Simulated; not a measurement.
# PS₂ (doublet): inputs that go wrong at distance S1–P2 = 3.474 Å

3 inputs are run for PS₂ (doublet) as typed; the log has to tell whether the result can be used and what must change.

The runs use an electronic-structure code, Gaussian basis; the settings change from run to run.

40 further runs of the same task are left out: 4 for a known fault of the program, 30 that didn't finish, 6 set aside as unsound or not needed.

**1. The system**

The geometry derives from a PBE0/def2-TZVP stationary point (not a proven minimum). One bond is set to the value named and the two fragments are kept rigid.

3 atoms, charge 0, spin multiplicity 2.

Atoms are counted from 1 here; the program's logs count them from 0.

Bond lengths: P2–S3 1.911 Å.

**2. Attempt 1**

File in.yaml:

```yaml
crystal:
  periodic: [false, false, false]
  atoms:
    - {symbol: S, position_ang: [0.000000, -0.666040, 2.698978]}
    - {symbol: P, position_ang: [0.000000, 0.729268, -0.482498]}
    - {symbol: S, position_ang: [0.000000, -0.038410, -2.232900]}
basis:
  gaussian: {orbitals: cc-pVDZ}
magnetization: {spin_polarized: false, initial_magnetization: 1}
correlation: {method: fic_mrcisd_q, electrons: valence, active_space: {window: {electrons: 3, orbitals: 3}, places: [1, 2]}}
accuracy: high
```

Launch:

```console
$ dft run in.yaml --threads 1 --pin off --events-out ev --progress --plain --max-ram 2393MiB
```

Log:

```text
Error: invalid value for `correlation.active_space`: name one of window, places and ras
```

It took 0.03 s on 1 thread of Arm Neoverse V1, shared host.

Diagnosis: The run was refused. The active space is defined twice. Fix: keep one definition.

**3. Attempt 2**

File in.yaml:

```yaml
crystal:
  periodic: [false, false, false]
  atoms:
    - {symbol: S, position_ang: [0.050000, 0.729268, -0.482498]}
    - {symbol: P, position_ang: [0.000000, 0.729268, -0.482498]}
    - {symbol: S, position_ang: [0.000000, -0.038410, -2.232900]}
basis:
  gaussian: {orbitals: cc-pVDZ}
magnetization: {spin_polarized: true, initial_magnetization: 1}
correlation: {method: mp2, electrons: outside_noble_gas}
```

Same command.

Log:

```text
Functional definition: HF
  name "HF"
  cite "Fock, Z. Phys. 61, 126 (1930) doi:10.1007/BF01340294"
  parent pbe
  exchange = exact_x
  correlation = 0
581 factors; integrals over basis functions are off by at most 7.9e-4 eV
mean field evaluation 1: about 20160.2332 eV, gradient 2.6e2 eV
mean field evaluation 2: about 20159.7903 eV, gradient 2.6e2 eV
mean field evaluation 4: about 20107.0754 eV, gradient 9.0e0 eV
mean field evaluation 8: about 20106.6684 eV, gradient 2.5e-1 eV
mean field evaluation 16: about 20106.6193 eV, gradient 5.0e-1 eV
mean field evaluation 32: about 20107.1509 eV, gradient 5.8e-3 eV
mean field evaluation 64: about 20106.7229 eV, gradient 3.2e0 eV
mean field evaluation 96: about 20106.9424 eV, gradient 1.3e-1 eV
a density is far from that of the atoms, so the factors are made again for it
740 factors; integrals over basis functions are off by at most 1.4e-5 eV
mean field evaluation 128: about 20106.5939 eV, gradient 1.2e-1 eV
mean field evaluation 160: about 20106.9102 eV, gradient 4.7e-1 eV
mean field evaluation 192: about 20106.9513 eV, gradient 4.5e0 eV
mean field 20106.59242261 eV, 738.9036427931 hartree, gradient 2.6e-6 eV, S^2 1.133547; 13 other end points of the search recorded, 0 dependent functions left out
15 core orbitals not correlated, not the lowest: weight in the atoms' cores, before any rotation towards them, 0.652 or more for the frozen orbitals, at most 0.094 for the correlated occupied ones
reference 20106.59242261 eV, 738.9036427931 hartree; 9, 8 occupied and 30, 31 virtual orbitals, 740 factors
second order -6.09963075 eV of doubles, -0.00000000 eV of singles
Total energy: 20100.49279186 eV, 738.6794854974 hartree
```

It took 9.5 s on 1 thread of Arm Neoverse V1, shared host.

**Diagnosis.** The run converged, which proves nothing about the input. One atom lies on top of another. The shortest distance is 0.05 Å, against 1.91 Å in the geometry of step 1. Its energy belongs to another geometry. Cure: restore its position.

**4. Attempt 3**

File in.yaml:

```yaml
crystal:
  periodic: [false, false, false]
  atoms:
    - {symbol: S, position_ang: [0.000000, -0.666040, 2.698978]}
    - {symbol: P, position_ang: [0.000000, 0.729268, -0.482498]}
    - {symbol: S, position_ang: [0.000000, -0.038410, -2.232900]}
basis:
  gaussian: {orbitals: cc-pVDZ}
magnetization: {spin_polarized: true, initial_magnetization: 2}
correlation: {method: ccsd, electrons: valence}
output: {forces: true}
```

Same command.

Log:

```text
Error: a molecule whose nuclei and cores have a total charge of 47 cannot have a net charge of 0 together with 2 unpaired electrons
```

Run time: 0.03 s. Hardware: 1 thread of Arm Neoverse V1, shared host.

**Diagnosis.** The run was refused. The number of unpaired electrons doesn't fit the electron count. Cure: make charge and initial_magnetization agree.

**5. How the runs ended**

```csv
attempt,level,ended,cause,time
1,"MRCISD+Q(3,3)/cc-pVDZ",refused,the active space is defined twice,0.03 s
2,MP2 on UHF/cc-pVDZ,converged,one atom lies on top of another,9.5 s
3,CCSD on UHF/cc-pVDZ,refused,the number of unpaired electrons doesn't fit the electron count,0.03 s
```

2 refused, 1 converged. The input that converges on a wrong geometry or spin is the dangerous one: no error points at it, so geometry and ⟨S²⟩ have to be checked.
